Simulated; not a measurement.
# C₂H₄ClN: one molecule under many settings

How do the results and run time of C₂H₄ClN respond when the settings are drawn wide?

Computed with an electronic-structure code, Gaussian basis. Level: the settings change from run to run.

### Step 1. The geometry

The structure was relaxed beforehand with PBE0-D4 in a triple-zeta def2 set.

SMILES `C=C(N)Cl`, 8 atoms, charge 0, spin multiplicity 1.

Atoms are counted from 1 here; the program's logs count them from 0.

Bond lengths: C1–C2 1.329 Å, C1–H5 1.078 Å, C1–H6 1.083 Å, C2–N3 1.378 Å, C2–Cl4 1.734 Å, N3–H7 1.007 Å, N3–H8 1.008 Å. Angles: C2–C1–H5 121.1°, C2–C1–H6 120.1°, H5–C1–H6 118.8°, C1–C2–N3 127.5°, C1–C2–Cl4 120.5°, N3–C2–Cl4 111.9°, C2–N3–H7 115.0°, C2–N3–H8 114.1°, H7–N3–H8 113.2°.

Geometry (Å):

```mol
C2H4ClN
  3D, bonds by distance, orders not assigned

  8  7  0  0  0  0  0  0  0  0999 V2000
    0.1077    1.1811   -0.2438 C   0  0
   -0.2234   -0.1064   -0.2650 C   0  0
    0.3986   -1.1425    0.3966 N   0  0
   -1.5176   -0.6665   -1.2734 Cl  0  0
   -0.3923    1.8949   -0.8787 H   0  0
    0.9041    1.5259    0.4042 H   0  0
   -0.2089   -1.8968    0.6739 H   0  0
    1.0239   -0.8467    1.1304 H   0  0
  1  2  8  0
  2  3  8  0
  2  4  8  0
  1  5  8  0
  1  6  8  0
  3  7  8  0
  3  8  8  0
M  END
```

### Step 2. HF/ANO-RCC-VTZP

Options: atoms shaken by 0.08 Å, high accuracy.

File in.yaml:

```yaml
crystal:
  periodic: [false, false, false]
  atoms:
    - {symbol: C, position_ang: [0.020313, 1.158841, -0.462610]}
    - {symbol: C, position_ang: [-0.174216, -0.108101, -0.191617]}
    - {symbol: N, position_ang: [0.418454, -1.087878, 0.439397]}
    - {symbol: Cl, position_ang: [-1.612187, -0.612196, -1.367940]}
    - {symbol: H, position_ang: [-0.375102, 1.795155, -0.964300]}
    - {symbol: H, position_ang: [0.935378, 1.546139, 0.565136]}
    - {symbol: H, position_ang: [-0.290804, -1.900501, 0.761403]}
    - {symbol: H, position_ang: [1.081118, -0.760577, 1.123887]}
basis:
  gaussian: {orbitals: ANO-RCC-VTZP}
hamiltonian: {xc: {name: HF}}
accuracy: high
```

The run is started by

```console
dft run in.yaml --threads 2 --pin off --events-out ev --progress --plain --max-ram 4352MiB
```

The log of the run:

```text
Functional definition: HF
  name "HF"
  cite "Fock, Z. Phys. 61, 126 (1930) doi:10.1007/BF01340294"
  parent pbe
  exchange = exact_x
  correlation = 0
3411 factors; integrals over basis functions are off by at most 3.6e-9 eV
mean field evaluation 1: about -16144.6615 eV, gradient 3.3e1 eV
mean field evaluation 2: about -16144.7621 eV, gradient 3.3e1 eV
mean field evaluation 4: about -16147.7148 eV, gradient 3.3e0 eV
mean field evaluation 8: about -16147.7711 eV, gradient 1.7e-1 eV
mean field evaluation 16: about -16147.7713 eV, gradient 1.1e-8 eV
mean field -16147.77131663 eV, -593.4196505335 hartree, gradient 1.1e-8 eV, S^2 0.000000; 0 other end points of the search recorded, 0 dependent functions left out
reference -16147.77131663 eV, -593.4196505335 hartree; 20, 20 occupied and 160, 160 virtual orbitals, 3411 factors
Total energy: -16147.77131663 eV, -593.4196505335 hartree
Relativity: scalar
```

It took 72 s on 2 threads of Arm Neoverse V1, shared host; peak memory 0.96 GiB.

### Step 3. B3LYP/cc-pVDZ

This run has multiplicity 3, restricted open-shell orbitals, atoms shaken by 0.15 Å, density fitting with cc-pVTZ-jkfit.

File in.yaml:

```yaml
crystal:
  periodic: [false, false, false]
  atoms:
    - {symbol: C, position_ang: [0.221053, 1.164981, -0.277394]}
    - {symbol: C, position_ang: [-0.357735, -0.195475, -0.252845]}
    - {symbol: N, position_ang: [0.243683, -1.196276, 0.187167]}
    - {symbol: Cl, position_ang: [-1.686053, -0.662927, -1.447910]}
    - {symbol: H, position_ang: [-0.349055, 2.028930, -0.969872]}
    - {symbol: H, position_ang: [1.044426, 1.568860, 0.268089]}
    - {symbol: H, position_ang: [-0.087066, -1.972838, 0.721054]}
    - {symbol: H, position_ang: [1.178937, -1.143573, 1.203191]}
basis:
  gaussian: {orbitals: cc-pVDZ, fitting: {mean_field: cc-pVTZ-jkfit}}
magnetization: {spin_polarized: false, initial_magnetization: 2}
hamiltonian: {xc: {name: B3LYP}}
output: {forces: true}
```

Same command.

The log of the run:

```text
Functional definition: B3LYP
  name "B3LYP"
  cite "Stephens, Devlin, Chabalowski & Frisch, J. Phys. Chem. 98, 11623 (1994) doi:10.1021/j100096a001"
  cite "Becke, Phys. Rev. A 38, 3098 (1988) doi:10.1103/PhysRevA.38.3098"
  cite "Lee, Yang & Parr, Phys. Rev. B 37, 785 (1988) doi:10.1103/PhysRevB.37.785"
  cite "Vosko, Wilk & Nusair, Can. J. Phys. 58, 1200 (1980) doi:10.1139/p80-159"
  parameter a0 = 0.2
  parameter ax = 0.72
  parameter ac = 0.81
  exchange = (1 - a0 - ax)*slater_x + ax*b88_x + a0*exact_x
  correlation = (1 - ac)*vwn_rpa_c + ac*lyp_c
478 factors; integrals over basis functions are off by at most 5.5e-2 eV
mean field evaluation 1: about -16138.8810 eV, gradient 5.1e1 eV
mean field evaluation 2: about -16138.8827 eV, gradient 5.1e1 eV
mean field evaluation 4: about -16145.6158 eV, gradient 1.0e1 eV
mean field evaluation 8: about -16146.1044 eV, gradient 9.7e-1 eV
mean field evaluation 16: about -16146.1080 eV, gradient 4.3e-3 eV
mean field evaluation 32: about -15978.0012 eV, gradient 2.0e2 eV
mean field -16146.10801608 eV, -593.3585253660 hartree, gradient 6.4e-6 eV, S^2 2.000000; 4 other end points of the search recorded, 0 dependent functions left out
the calculation of the forces begins
reference -16146.10823532 eV, -593.3585334226 hartree; 21, 19 occupied and 59, 61 virtual orbitals, 478 factors
Total energy: -16146.10823532 eV, -593.3585334226 hartree
Atom 0 at     0.221053     1.164981    -0.277394 Å, force    -3.681019     1.328882    -2.974129 eV/Å
Atom 1 at    -0.357735    -0.195475    -0.252845 Å, force     1.247040     2.393372    -0.471025 eV/Å
Atom 2 at     0.243683    -1.196276     0.187167 Å, force     2.256080    -0.896201     4.106901 eV/Å
Atom 3 at    -1.686053    -0.662927    -1.447910 Å, force    -1.688430     0.405808    -1.630870 eV/Å
Atom 4 at    -0.349055     2.028930    -0.969872 Å, force     1.365704    -2.547509     1.936288 eV/Å
Atom 5 at     1.044426     1.568860     0.268089 Å, force     0.958056    -0.429442     0.771343 eV/Å
Atom 6 at    -0.087066    -1.972838     0.721054 Å, force    -1.315061    -0.869512    -0.984963 eV/Å
Atom 7 at     1.178937    -1.143573     1.203191 Å, force     0.857630     0.614603    -0.753545 eV/Å
Dipole moment:     0.147880     0.252904     0.240727 e Å
```

Run time: 4.2 s. Hardware: 2 threads of Arm Neoverse V1, shared host.

Largest force 4.915 eV/Å, dipole 1.82 D.

### Step 4. SPW92/x2c-TZVPPall

Set apart from the defaults: a grid of angular degree 47.

File in.yaml:

```yaml
crystal:
  periodic: [false, false, false]
  atoms:
    - {symbol: C, position_ang: [0.107685, 1.181057, -0.243841]}
    - {symbol: C, position_ang: [-0.223415, -0.106370, -0.265036]}
    - {symbol: N, position_ang: [0.398625, -1.142497, 0.396624]}
    - {symbol: Cl, position_ang: [-1.517578, -0.666456, -1.273448]}
    - {symbol: H, position_ang: [-0.392337, 1.894896, -0.878668]}
    - {symbol: H, position_ang: [0.904068, 1.525910, 0.404217]}
    - {symbol: H, position_ang: [-0.208881, -1.896794, 0.673939]}
    - {symbol: H, position_ang: [1.023934, -0.846745, 1.130413]}
basis:
  gaussian: {orbitals: x2c-TZVPPall, final_grid: {core_spheres: 20, valence_spheres: 16, degree: 47}}
hamiltonian: {xc: {name: SPW92}}
output: {forces: true}
```

Launched as before.

The log of the run:

```text
Functional definition: SPW92
  name "SPW92"
  cite "Dirac, Proc. Camb. Phil. Soc. 26, 376 (1930) doi:10.1017/S0305004100016108"
  cite "Slater, Phys. Rev. 81, 385 (1951) doi:10.1103/PhysRev.81.385"
  cite "Perdew & Wang, Phys. Rev. B 45, 13244 (1992) doi:10.1103/PhysRevB.45.13244"
  exchange = slater_x
  correlation = pw_c
1048 factors; their error is unknown
mean field evaluation 1: about -16104.6235 eV, gradient 8.6e1 eV
mean field evaluation 2: about -16062.3417 eV, gradient 1.5e2 eV
mean field evaluation 4: about -16120.1920 eV, gradient 1.3e1 eV
mean field evaluation 8: about -16120.5511 eV, gradient 2.1e-1 eV
mean field evaluation 16: about -16120.5318 eV, gradient 2.7e-4 eV
mean field -16120.53182529 eV, -592.4186176906 hartree, gradient 5.4e-5 eV, S^2 0.000000; 0 other end points of the search recorded, 0 dependent functions left out
the calculation of the forces begins
reference -16120.53185619 eV, -592.4186188259 hartree; 20, 20 occupied and 171, 171 virtual orbitals, 1048 factors
Total energy: -16120.53185619 eV, -592.4186188259 hartree
Relativity: scalar
Atom 0 at     0.107685     1.181057    -0.243841 Å, force    -0.050106    -0.211424     0.002099 eV/Å
Atom 1 at    -0.223415    -0.106370    -0.265036 Å, force     0.039864    -0.326161     0.042637 eV/Å
Atom 2 at     0.398625    -1.142497     0.396624 Å, force    -0.222551     0.477528    -0.552799 eV/Å
Atom 3 at    -1.517578    -0.666456    -1.273448 Å, force     0.118507     0.020337     0.110717 eV/Å
Atom 4 at    -0.392337     1.894896    -0.878668 Å, force    -0.158094     0.207414    -0.203659 eV/Å
Atom 5 at     0.904068     1.525910     0.404217 Å, force     0.231835     0.090945     0.198107 eV/Å
Atom 6 at    -0.208881    -1.896794     0.673939 Å, force    -0.297854    -0.404661     0.078659 eV/Å
Atom 7 at     1.023934    -0.846745     1.130413 Å, force     0.338400     0.146022     0.324239 eV/Å
Dipole moment:     0.147969    -0.117864     0.400875 e Å
```

Run time: 2.7 s. Hardware: 2 threads of Arm Neoverse V1, shared host.

Largest force 0.764 eV/Å, dipole 2.13 D.

### Step 5. rPW86-PBE/cc-pVTZ-DK

in.yaml, as its differences from that of step 4:

```diff
@@ -12,4 +12,4 @@
 basis:
-  gaussian: {orbitals: x2c-TZVPPall, final_grid: {core_spheres: 20, valence_spheres: 16, degree: 47}}
-hamiltonian: {xc: {name: SPW92}}
+  gaussian: {orbitals: cc-pVTZ-DK}
+hamiltonian: {xc: {name: rPW86-PBE}}
 output: {forces: true}
```

The command is unchanged.

The log of the run:

```text
Functional definition: rPW86-PBE
  name "rPW86-PBE"
  cite "Murray, Lee & Langreth, J. Chem. Theory Comput. 5, 2754 (2009) doi:10.1021/ct900365q"
  cite "Perdew, Burke & Ernzerhof, Phys. Rev. Lett. 77, 3865 (1996) doi:10.1103/PhysRevLett.77.3865"
  parent pbe
  exchange = rpw86_x
  correlation = pbe_c
1026 factors; their error is unknown
mean field evaluation 1: about -16197.5465 eV, gradient 8.3e1 eV
mean field evaluation 2: about -16159.8825 eV, gradient 1.4e2 eV
mean field evaluation 4: about -16211.8674 eV, gradient 1.1e1 eV
mean field evaluation 8: about -16212.1609 eV, gradient 1.6e-1 eV
mean field evaluation 16: about -16212.1326 eV, gradient 4.2e-3 eV
mean field -16212.13256402 eV, -595.7848827495 hartree, gradient 1.3e-5 eV, S^2 0.000000; 0 other end points of the search recorded, 0 dependent functions left out
the calculation of the forces begins
reference -16212.13265563 eV, -595.7848861161 hartree; 20, 20 occupied and 160, 160 virtual orbitals, 1026 factors
Total energy: -16212.13265563 eV, -595.7848861161 hartree
Relativity: scalar
Atom 0 at     0.107685     1.181057    -0.243841 Å, force     0.120629     0.510922     0.001983 eV/Å
Atom 1 at    -0.223415    -0.106370    -0.265036 Å, force     0.133236     0.070748     0.153378 eV/Å
Atom 2 at     0.398625    -1.142497     0.396624 Å, force     0.273062    -0.311069     0.013571 eV/Å
Atom 3 at    -1.517578    -0.666456    -1.273448 Å, force    -0.610071    -0.258391    -0.473397 eV/Å
Atom 4 at    -0.392337     1.894896    -0.878668 Å, force    -0.002909     0.084349    -0.042371 eV/Å
Atom 5 at     0.904068     1.525910     0.404217 Å, force     0.059627     0.060093     0.050183 eV/Å
Atom 6 at    -0.208881    -1.896794     0.673939 Å, force    -0.124373    -0.201517     0.098755 eV/Å
Atom 7 at     1.023934    -0.846745     1.130413 Å, force     0.150799     0.044864     0.197898 eV/Å
Dipole moment:     0.154837    -0.119027     0.400109 e Å
```

Run time: 6.5 s. Hardware: 2 threads of Arm Neoverse V1, shared host.

Largest force 0.814 eV/Å, dipole 2.14 D.

### Step 6. r2SCAN50/def2-TZVPP

Set apart from the defaults: atoms shaken by 0.08 Å, a grid of angular degree 11, finite nuclei, D4 dispersion.

File in.yaml:

```yaml
crystal:
  periodic: [false, false, false]
  atoms:
    - {symbol: C, position_ang: [0.166486, 1.220463, -0.296279]}
    - {symbol: C, position_ang: [-0.187688, -0.101829, -0.187572]}
    - {symbol: N, position_ang: [0.340006, -1.089149, 0.358373]}
    - {symbol: Cl, position_ang: [-1.528067, -0.595043, -1.254478]}
    - {symbol: H, position_ang: [-0.399650, 2.064754, -0.926075]}
    - {symbol: H, position_ang: [0.947045, 1.587379, 0.444753]}
    - {symbol: H, position_ang: [-0.173989, -1.875394, 0.728436]}
    - {symbol: H, position_ang: [0.935882, -0.934861, 1.213494]}
basis:
  gaussian: {orbitals: def2-TZVPP, final_grid: {core_spheres: 5, valence_spheres: 4, degree: 11}, nuclear_model: gaussian}
hamiltonian: {xc: {name: r2SCAN50}, dispersion: d4}
output: {forces: true}
```

Same command.

The log of the run:

```text
Functional definition: r2SCAN50
  name "r2SCAN50"
  cite "Bursch, Neugebauer, Ehlert & Grimme, J. Chem. Phys. 156, 134105 (2022) doi:10.1063/5.0086040"
  cite "Furness, Kaplan, Ning, Perdew & Sun, J. Phys. Chem. Lett. 11, 8208 (2020) doi:10.1021/acs.jpclett.0c02405"
  cite "Furness, Kaplan, Ning, Perdew & Sun, J. Phys. Chem. Lett. 11, 9248 (2020) doi:10.1021/acs.jpclett.0c03077"
  parent r2scan
  parameter a = 0.5
  parameter k0 = 0.174
  parameter k1 = 0.065
  parameter a1 = 4.9479
  exchange = (1 - a)*r2scan_x(k0 = k0, k1 = k1, a1 = a1) + a*exact_x
  correlation = r2scan_c
1191 factors; their error is unknown
mean field evaluation 1: about -16143.2862 eV, gradient 4.6e1 eV
mean field evaluation 2: about -16144.3646 eV, gradient 4.0e1 eV
mean field evaluation 4: about -16147.8778 eV, gradient 1.8e0 eV
mean field evaluation 8: about -16148.0100 eV, gradient 1.1e-1 eV
mean field evaluation 16: about -16148.0100 eV, gradient 2.0e-5 eV
mean field -16148.01004127 eV, -593.4284235023 hartree, gradient 1.2e-5 eV, S^2 0.000000; 0 other end points of the search recorded, 0 dependent functions left out
the calculation of the forces begins
reference -16148.01004550 eV, -593.4284236577 hartree; 20, 20 occupied and 171, 171 virtual orbitals, 1191 factors
Total energy: -16148.05559153 eV, -593.4300974435 hartree
Atom 0 at     0.166486     1.220463    -0.296279 Å, force    -0.496511     0.463504     0.882399 eV/Å
Atom 1 at    -0.187688    -0.101829    -0.187572 Å, force    -3.529595     7.697864    -4.961934 eV/Å
Atom 2 at     0.340006    -1.089149     0.358373 Å, force     4.480526    -5.982988     6.750590 eV/Å
Atom 3 at    -1.528067    -0.595043    -1.254478 Å, force     0.446905     0.116910     0.477638 eV/Å
Atom 4 at    -0.399650     2.064754    -0.926075 Å, force     1.460942    -2.845876     1.686910 eV/Å
Atom 5 at     0.947045     1.587379     0.444753 Å, force    -1.147176    -0.553962    -1.390246 eV/Å
Atom 6 at    -0.173989    -1.875394     0.728436 Å, force    -0.725183     0.400849    -1.297441 eV/Å
Atom 7 at     0.935882    -0.934861     1.213494 Å, force    -0.489908     0.703699    -2.147916 eV/Å
Dipole moment:     0.206619    -0.248651     0.565297 e Å
```

Wall time 3.9 s (2 threads of Arm Neoverse V1, shared host); peak memory 0.42 GiB.

Largest force 10.072 eV/Å, dipole 3.13 D.

(Continued in part 2 of 2.)
